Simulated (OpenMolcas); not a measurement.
# C2H4F2 (1,1-difluoroethane) at M06-HF/def2-TZVP

Aim: the energy change on altering one bond length of C2H4F2 (1,1-difluoroethane) at M06-HF/def2-TZVP, from 2 runs. 

The results are computed with OpenMolcas 26.06.

**Experimental background.**

From NIST CCCBDB, for the gas: dipole moment 2.27 D.

The runs below are set against these values where they give the same quantity.

## Step 1: The molecule

C2H4F2: 8 atoms, total charge 0, spin state singlet. SMILES: `CC(F)F`. Geometry: relaxed at PBE0-D4/def2-TZVP.

Bond lengths: C1–C2 1.497 Å, C2–F3 1.361 Å, C2–F4 1.361 Å, C1–H5 1.091 Å, C1–H6 1.091 Å, C1–H7 1.090 Å, C2–H8 1.095 Å. Some angles: C1–C2–F3 110.3°, C1–C2–F4 110.3°, F3–C2–F4 107.0°, C1–C2–H8 114.0°, F3–C2–H8 107.5°, F4–C2–H8 107.5°, C2–C1–H5 109.4°, C2–C1–H6 109.9°, C2–C1–H7 109.9°, H5–C1–H6 109.3°.

## Step 2: Energy and gradient at M06-HF/def2-TZVP

File struct.xyz:

```xyz
8

C      0.003300     0.777600     0.023300
C     -0.052000    -0.718200    -0.008200
F      0.925500    -1.243400     0.779100
F      0.168200    -1.172100    -1.271900
H      0.981400     1.111900    -0.325400
H     -0.157200     1.132800     1.041800
H     -0.771000     1.190600    -0.624000
H     -1.006100    -1.136400     0.329500
```

File job.input:

```
&GATEWAY
  BasLib
  $CurrDir
  Coord
  struct.xyz
  Basis
  def2-TZVP
  Group
  NoSym

&SEWARD

&SCF
  KSDFT
  M06HF
  PrOrbitals
  0

&ALASKA
```

The basis set def2-TZVP is read from a file made from the Basis Set Exchange's data (not shown).

Launch:

```
export MOLCAS_MEM=1860
pymolcas job.input > job.log
```

The program printed:

```text
--- Start Module: gateway ---
[...]
--- Stop Module: gateway /rc=_RC_ALL_IS_WELL_ ---
[...]
      Basis functions          148
[...]
--- Start Module: scf ---
[...]
       Convergence after  11 Iterations
[...]
::    Total KS-DFT energy                            -278.3504527708
[...]
      Total spin, S                                     0.0000000000
[...]
      Total electronic charge=   34.000000
      Total            charge=   -0.000000
[...]
      Dipole Moment (debye):
      Origin of the operator (angstrom)=    0.2913   -0.6491   -0.1326
                   X= -1.6274E+00               Y=  1.7850E+00               Z=  6.6341E-01           Total=  2.5049E+00
      Quadrupole Moment (debye*angstrom):
[...]
--- Stop Module: scf /rc=_RC_ALL_IS_WELL_ ---
[...]
--- Start Module: alaska ---
[...]
 *              Molecular gradients               *
 **************************************************
  Irreducible representation: a
 ------------------------------------------------------------------------------------------
                              X                       Y                       Z
 ------------------------------------------------------------------------------------------
  C1               -1.26290536544271E-03   -9.43115733691169E-03    7.58667486584486E-05
  C2                1.27662085174327E-02    4.07067347192225E-03   -4.51084804477953E-03
  F3               -3.46002749298613E-03    1.25913923878951E-03   -1.99674319816978E-03
  F4               -1.30493821032091E-03    1.04644032355505E-03    3.78821786579842E-03
  H5                1.13440458543490E-03    1.64031364595396E-03   -3.49174163999377E-04
  H6               -3.37229638701642E-04    1.66835834129575E-03    1.04695333018645E-03
  H7               -8.68268066673838E-04    1.70526648903402E-03   -4.45386166062045E-04
  H8               -6.66724432879606E-03   -1.95903417365062E-03    2.39111362835098E-03
[...]
--- Stop Module: alaska /rc=_RC_ALL_IS_WELL_ ---
[...]
```

Run time: 56 s. Hardware: 1 thread of Intel Xeon Platinum 8488C (Sapphire Rapids), shared host; peak memory 0.93 GiB.

## Step 3: The distorted shape

File struct.xyz:

```xyz
8

C     -0.485470     1.040211    -0.370366
C     -0.540770    -0.455589    -0.401866
F      0.925500    -1.243400     0.779100
F     -0.320570    -0.909489    -1.665566
H      0.492630     1.374511    -0.719066
H     -0.645970     1.395411     0.648134
H     -1.259770     1.453211    -1.017666
H     -1.494870    -0.873789    -0.064166
```

File job.inp:

```
&GATEWAY
  BASLIB=$CurrDir
  COORD=struct.xyz
  BASIS=def2-TZVP
  GROUP=NoSym

&SEWARD

&SCF
  KSDFT=M06HF
  PRORBITALS=0

&ALASKA
```

The basis set def2-TZVP is read from a file made from the Basis Set Exchange's data (not shown).

Launch:

```
export MOLCAS_MEM=1860
pymolcas job.inp > job.log
```

The program printed:

```text
--- Start Module: gateway ---
[...]
--- Stop Module: gateway /rc=_RC_ALL_IS_WELL_ ---
[...]
      Basis functions          148
[...]
--- Start Module: scf ---
[...]
       Convergence after  13 Iterations
[...]
::    Total KS-DFT energy                            -278.2322536057
[...]
      Total spin, S                                     0.0000000000
[...]
      Total electronic charge=   34.000000
      Total            charge=   -0.000000
[...]
      Dipole Moment (debye):
      Origin of the operator (angstrom)=   -0.0568   -0.4621   -0.4130
                   X= -3.9477E+00               Y=  3.4629E+00               Z= -1.4834E+00           Total=  5.4568E+00
      Quadrupole Moment (debye*angstrom):
[...]
--- Stop Module: scf /rc=_RC_ALL_IS_WELL_ ---
[...]
--- Start Module: alaska ---
[...]
 *              Molecular gradients               *
 **************************************************
  Irreducible representation: a
 ------------------------------------------------------------------------------------------
                              X                       Y                       Z
 ------------------------------------------------------------------------------------------
  C1               -2.70645838273653E-02    1.27819665571849E-05   -1.87768371225401E-02
  C2               -2.17100196445588E-02    2.09461135671272E-02    9.73256481906226E-03
  F3                7.64899409372317E-02   -4.21686576071334E-02    6.04339718273650E-02
  F4               -8.51168579781553E-03   -2.69513045397574E-03   -4.10011704377435E-02
  H5                2.20226096864806E-03    5.24438377369707E-04   -3.43597075664448E-04
  H6               -7.39970271612322E-04    2.20907695360428E-03    1.63058526519322E-03
  H7                2.21704850054483E-03    8.06720668869443E-03    2.16208430479869E-03
  H8               -2.28829908650616E-02    1.31041705078245E-02   -1.38376015804271E-02
[...]
--- Stop Module: alaska /rc=_RC_ALL_IS_WELL_ ---
[...]
```

Run time: 66 s. Hardware: 1 thread of Intel Xeon Platinum 8488C (Sapphire Rapids), shared host; peak memory 0.94 GiB.

## Step 4: Outcome

Level: M06-HF/def2-TZVP.

| quantity | value |
| --- | --- |
| first shape: total energy | -278.35045 Eh |
| first shape: dipole moment | 2.50 D |
| first shape: HOMO energy | -13.97 eV |
| first shape: LUMO energy | 2.50 eV |
| first shape: HOMO–LUMO gap | 16.47 eV |
| first shape: largest force on an atom | 0.727 eV/Å |
| distorted shape: total energy | -278.23225 Eh |
| distorted shape: dipole moment | 5.46 D |
| distorted shape: HOMO energy | -13.85 eV |
| distorted shape: LUMO energy | -0.20 eV |
| distorted shape: HOMO–LUMO gap | 13.64 eV |
| distorted shape: largest force on an atom | 5.462 eV/Å |
| energy change with the C2–F3 bond stretched from 1.361 to 2.041 Å | 3.216 eV |

In words: With the C2–F3 bond stretched from 1.361 to 2.041 Å the energy rises by 3.22 eV (310 kJ/mol). The first shape isn't relaxed at this level, so the change isn't measured from a minimum. The largest force (first shape) is 0.73 eV/Å: the shape isn't a stationary point for this species at this level. Mulliken charges (first shape) run from -0.66 on C1 to +0.23 on H5. Experiment gives 2.27 D for the dipole moment (NIST CCCBDB), so the computed value is 0.23 D (10 %) too high.
